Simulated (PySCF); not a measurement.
PySCF input (MN15/def2-TZVPD):

```python
from pyscf import gto, scf, dft

mol = gto.M(
    atom='''
    F    -1.07548335   -0.31432039   -0.00990984
    C    -0.01550143    0.40315107    0.03875512
    F     1.09632475   -0.22770926   -0.04219575
    H    -0.03196128    1.15138784    0.93877589
    H    -0.06260276    1.30797255   -0.70235629
    ''',
    basis='def2-tzvpd',
    charge=1,
    spin=1,
    verbose=4,
)

mf = dft.UKS(mol, xc='mn15').density_fit(auxbasis='def2-universal-jkfit')
mf.grids.level = 4
mf.conv_tol = 1e-9
mf.max_cycle = 100
mf.max_memory = 1500
mf.kernel()
if not mf.converged:
    mf = mf.newton()
    mf.kernel(mf.make_rdm1())
for _ in range(2):
    mo, _, stable, _ = mf.stability(return_status=True)
    if stable:
        break
    mf.kernel(mf.make_rdm1(mo, mf.mo_occ))
mf.analyze()
```

Output:

```
PySCF version 2.14.0

[INPUT] verbose = 4
[INPUT] num. atoms = 5
[INPUT] num. electrons = 25
[INPUT] charge = 1
[INPUT] spin (= nelec alpha-beta = 2S) = 1
[INPUT] symmetry False subgroup None
[INPUT] Mole.unit = angstrom
[INPUT] Symbol           X                Y                Z      unit          X                Y                Z       unit  Magmom
[INPUT]  1 F     -1.075483350000  -0.314320390000  -0.009909840000 AA   -2.032368983030  -0.593979452466  -0.018726883538 Bohr   0.0
[INPUT]  2 C     -0.015501430000   0.403151070000   0.038755120000 AA   -0.029293457239   0.761845109125   0.073236562725 Bohr   0.0
[INPUT]  3 F      1.096324750000  -0.227709260000  -0.042195750000 AA    2.071753521082  -0.430308137427  -0.079738411121 Bohr   0.0
[INPUT]  4 H     -0.031961280000   1.151387840000   0.938775890000 AA   -0.060398065791   2.175807680755   1.774029324445 Bohr   0.0
[INPUT]  5 H     -0.062602760000   1.307972550000  -0.702356290000 AA   -0.118302071042   2.471709897949  -1.327261029966 Bohr   0.0

nuclear repulsion = 79.4482393086574
number of shells = 51
number of NR pGTOs = 184
number of NR cGTOs = 135
basis = def2-tzvpd
ecp = {}

******** <class 'pyscf.df.df_jk.DFUKS'> ********
method = DFUKS
initial guess = minao
damping factor = 0
level_shift factor = 0
DIIS = <class 'pyscf.scf.diis.CDIIS'>
diis_start_cycle = 1
diis_space = 8
diis_damp = 0
SCF conv_tol = 1e-09
SCF conv_tol_grad = None
SCF max_cycles = 100
direct_scf = False
number electrons alpha = 13  beta = 12
XC library pyscf.dft.libxc version 7.1.2
    S. Lehtola, C. Steigemann, M. J. T. Oliveira, and M. A. L. Marques,  SoftwareX 7, 1–5 (2018)
XC functionals = mn15
    H. S. Yu, X. He, S. L. Li, and D. G. Truhlar,  Chem. Sci. 7, 5032–5051 (2016)
    H. S. Yu, X. He, S. L. Li, and D. G. Truhlar,  Chem. Sci. 7, 5032–5051 (2016)
radial grids:
    Treutler-Ahlrichs [JCP 102, 346 (1995); DOI:10.1063/1.469408] (M4) radial grids

becke partition: Becke, JCP 88, 2547 (1988); DOI:10.1063/1.454033
pruning grids: <function nwchem_prune>
grids dens level: 4
symmetrized grids: False
atomic radii adjust function: <function treutler_atomic_radii_adjust>
small_rho_cutoff = 0
Set gradient conv threshold to 3.16228e-05
tot grids = 117696
******** <class 'pyscf.df.df.DF'> ********
auxbasis = def2-universal-jkfit
init E= -239.250287332924
  alpha nocc = 13  HOMO = -0.301921900644519  LUMO = 0.0433508059372159
  beta  nocc = 12  HOMO = -0.487182717749242  LUMO = -0.301921900644523

WARN: HOMO -0.301921900644519 >= LUMO -0.301921900644523
[...]
  beta  nocc = 12  HOMO = -0.792584797060873  LUMO = -0.527110381616261
  HOMO = -0.706960804899  LUMO = -0.527110381616  gap/eV = 4.89398
Extra cycle  E= -238.420572496972  delta_E= 2.08e-10  |g|= 3.29e-05  |ddm|= 2.05e-05
converged SCF energy = -238.420572496972  <S^2> = 0.75296053  2S+1 = 2.0029583
uhf_internal: lowest eigs of H = [0.24082346 0.24380097 0.30151043]
<class 'pyscf.df.df_jk.DFUKS'> wavefunction is stable in the internal stability analysis
**** SCF Summaries ****
Total Energy =                        -238.420572496971687
Nuclear Repulsion Energy =              79.448239308657406
One-electron Energy =                 -479.922476733622091
Two-electron Energy =                  162.053664927993026
Two-electron Coulomb Energy =          188.523524424178447
DFT Exchange-Correlation Energy =      -26.469859496185418
HOMO-LUMO gap [eV] =                     4.893979293809367
**** MO energy ****
                             alpha | beta                alpha | beta
MO #1   energy= -24.655724422159   | -24.6501213775398  occ= 1 | 1
MO #2   energy= -24.6556948427408  | -24.6500873333088  occ= 1 | 1
MO #3   energy= -10.5761731894082  | -10.5737704787189  occ= 1 | 1
MO #4   energy= -1.66991795701927  | -1.6604351350322   occ= 1 | 1
MO #5   energy= -1.60573855579661  | -1.59561655745033  occ= 1 | 1
MO #6   energy= -1.09539315668611  | -1.07194684919782  occ= 1 | 1
MO #7   energy= -0.970995704263658 | -0.957226494022061 occ= 1 | 1
MO #8   energy= -0.955416975726677 | -0.94739998442181  occ= 1 | 1
MO #9   energy= -0.953896033138334 | -0.916538378880343 occ= 1 | 1
MO #10  energy= -0.841921646838223 | -0.802962711648712 occ= 1 | 1
MO #11  energy= -0.810388618922174 | -0.792885235953118 occ= 1 | 1
MO #12  energy= -0.810046272799997 | -0.792584797060873 occ= 1 | 1
MO #13  energy= -0.706960804899087 | -0.527110381616261 occ= 1 | 0
MO #14  energy= -0.176145502237443 | -0.160284146801455 occ= 0 | 0
MO #15  energy= -0.163598014998162 | -0.132012154498991 occ= 0 | 0
MO #16  energy= -0.136445051760316 | -0.125993977880782 occ= 0 | 0
MO #17  energy= -0.13411832604799  | -0.12163484664028  occ= 0 | 0
MO #18  energy= -0.0475074515216557 | -0.0403063104903403 occ= 0 | 0
MO #19  energy= -0.0433023036591373 | -0.0356383862177821 occ= 0 | 0
MO #20  energy= -0.0194009246169996 | -0.0189013116315693 occ= 0 | 0
MO #21  energy= -0.0108958331681938 | -0.00851546701631544 occ= 0 | 0
MO #22  energy= -0.00426476127189376 | 0.000106715355917997 occ= 0 | 0
MO #23  energy= 0.011767392657639  | 0.0129983464263617 occ= 0 | 0
MO #24  energy= 0.0244668560818954 | 0.0275328944791388 occ= 0 | 0
MO #25  energy= 0.0478084185993544 | 0.0568337497593492 occ= 0 | 0
MO #26  energy= 0.0585316978822442 | 0.0680122929847078 occ= 0 | 0
MO #27  energy= 0.0780197181662642 | 0.0773284118995218 occ= 0 | 0
MO #28  energy= 0.0924788411542661 | 0.104969334037808  occ= 0 | 0
MO #29  energy= 0.112434224361063  | 0.121871628659374  occ= 0 | 0
MO #30  energy= 0.120013425778857  | 0.124308657117911  occ= 0 | 0
MO #31  energy= 0.149499115872682  | 0.155694025204329  occ= 0 | 0
MO #32  energy= 0.153830618683686  | 0.157598148448106  occ= 0 | 0
MO #33  energy= 0.166837476751777  | 0.168675362331716  occ= 0 | 0
MO #34  energy= 0.176315054322375  | 0.176036849118785  occ= 0 | 0
MO #35  energy= 0.196556126130616  | 0.199387128569748  occ= 0 | 0
MO #36  energy= 0.211666492557419  | 0.21392004038794   occ= 0 | 0
MO #37  energy= 0.236339962936313  | 0.239071802616119  occ= 0 | 0
MO #38  energy= 0.255300305141561  | 0.256654266072183  occ= 0 | 0
MO #39  energy= 0.256141785812693  | 0.259510946568972  occ= 0 | 0
MO #40  energy= 0.259594349961287  | 0.260445059446008  occ= 0 | 0
MO #41  energy= 0.359054512202192  | 0.360714206981356  occ= 0 | 0
MO #42  energy= 0.385866095305273  | 0.402849827837929  occ= 0 | 0
MO #43  energy= 0.396953200923947  | 0.418011107268314  occ= 0 | 0
MO #44  energy= 0.427103452314269  | 0.434480163360223  occ= 0 | 0
MO #45  energy= 0.447622842647234  | 0.448618506640608  occ= 0 | 0
MO #46  energy= 0.467872825254153  | 0.4721694155325    occ= 0 | 0
MO #47  energy= 0.473159619715228  | 0.48365976061083   occ= 0 | 0
MO #48  energy= 0.518694246978848  | 0.523362764772901  occ= 0 | 0
MO #49  energy= 0.521976259388195  | 0.528512007191219  occ= 0 | 0
MO #50  energy= 0.524542683633987  | 0.530221671872005  occ= 0 | 0
MO #51  energy= 0.526516306300093  | 0.535413665850525  occ= 0 | 0
MO #52  energy= 0.575838208142834  | 0.578179282480008  occ= 0 | 0
MO #53  energy= 0.626861639985272  | 0.628761962478677  occ= 0 | 0
MO #54  energy= 0.689158604495001  | 0.696007914587504  occ= 0 | 0
MO #55  energy= 0.691642664485067  | 0.708154720312887  occ= 0 | 0
MO #56  energy= 0.803609821522645  | 0.807717817955422  occ= 0 | 0
MO #57  energy= 0.811097568980963  | 0.81224347535408   occ= 0 | 0
MO #58  energy= 0.830945108594627  | 0.841650976918249  occ= 0 | 0
MO #59  energy= 0.905608075635569  | 0.911927664138264  occ= 0 | 0
MO #60  energy= 0.92332166083905   | 0.925197344910134  occ= 0 | 0
MO #61  energy= 0.925611718112021  | 0.928611180517102  occ= 0 | 0
MO #62  energy= 0.935582790132768  | 0.942144709009714  occ= 0 | 0
MO #63  energy= 0.939495639580226  | 0.947148327664268  occ= 0 | 0
MO #64  energy= 1.02088507293021   | 1.02593552809122   occ= 0 | 0
MO #65  energy= 1.05250286415778   | 1.05599527430013   occ= 0 | 0
MO #66  energy= 1.09890634438669   | 1.09839912626596   occ= 0 | 0
MO #67  energy= 1.2453014170862    | 1.29811663640012   occ= 0 | 0
MO #68  energy= 1.46966292738876   | 1.46480189153545   occ= 0 | 0
MO #69  energy= 1.47182201891377   | 1.49798264254888   occ= 0 | 0
MO #70  energy= 1.57057229584953   | 1.60169461258494   occ= 0 | 0
MO #71  energy= 1.5996559519603    | 1.6310425749425    occ= 0 | 0
MO #72  energy= 1.6071940253011    | 1.63901942232862   occ= 0 | 0
MO #73  energy= 1.75961965418752   | 1.77048674000335   occ= 0 | 0
MO #74  energy= 1.78154728138853   | 1.8003389373786    occ= 0 | 0
MO #75  energy= 1.82680291668904   | 1.82596195852906   occ= 0 | 0
MO #76  energy= 1.91534373838463   | 1.92417364666989   occ= 0 | 0
MO #77  energy= 2.03273060751009   | 2.06320624399312   occ= 0 | 0
MO #78  energy= 2.06673765214194   | 2.07889628984038   occ= 0 | 0
MO #79  energy= 2.07392734944082   | 2.08115611602019   occ= 0 | 0
MO #80  energy= 2.17209889513412   | 2.1818030096077    occ= 0 | 0
MO #81  energy= 2.20247295269764   | 2.20270285695106   occ= 0 | 0
MO #82  energy= 2.20471714203881   | 2.21426951523841   occ= 0 | 0
MO #83  energy= 2.37282971321686   | 2.39619048171699   occ= 0 | 0
MO #84  energy= 2.39666124864733   | 2.39622163938402   occ= 0 | 0
MO #85  energy= 2.40132877803252   | 2.42785623717845   occ= 0 | 0
MO #86  energy= 2.40371891642345   | 2.43251880980801   occ= 0 | 0
MO #87  energy= 2.54067816961494   | 2.55494148618655   occ= 0 | 0
MO #88  energy= 2.6615022895559    | 2.67352948781955   occ= 0 | 0
MO #89  energy= 2.75577754771384   | 2.79492230336834   occ= 0 | 0
MO #90  energy= 2.80023311155682   | 2.82091221159361   occ= 0 | 0
MO #91  energy= 2.83391341364045   | 2.87259680405691   occ= 0 | 0
MO #92  energy= 2.91148963757457   | 2.89457129709879   occ= 0 | 0
MO #93  energy= 2.96413184407684   | 2.978288958219     occ= 0 | 0
MO #94  energy= 2.99606642845475   | 2.98689807471596   occ= 0 | 0
MO #95  energy= 2.99969979393261   | 2.98711363928673   occ= 0 | 0
MO #96  energy= 3.06651265542135   | 3.08839845125999   occ= 0 | 0
MO #97  energy= 3.15558751166146   | 3.19474169010603   occ= 0 | 0
MO #98  energy= 3.19189741215308   | 3.21918955321431   occ= 0 | 0
MO #99  energy= 3.38633861121418   | 3.43573845408332   occ= 0 | 0
MO #100 energy= 3.50192473459209   | 3.49799449208154   occ= 0 | 0
MO #101 energy= 3.50706205139864   | 3.52659173584053   occ= 0 | 0
MO #102 energy= 3.6305214900713    | 3.63665913917131   occ= 0 | 0
MO #103 energy= 3.72171063797092   | 3.6919385064259    occ= 0 | 0
MO #104 energy= 3.77208070396161   | 3.77990981440659   occ= 0 | 0
```
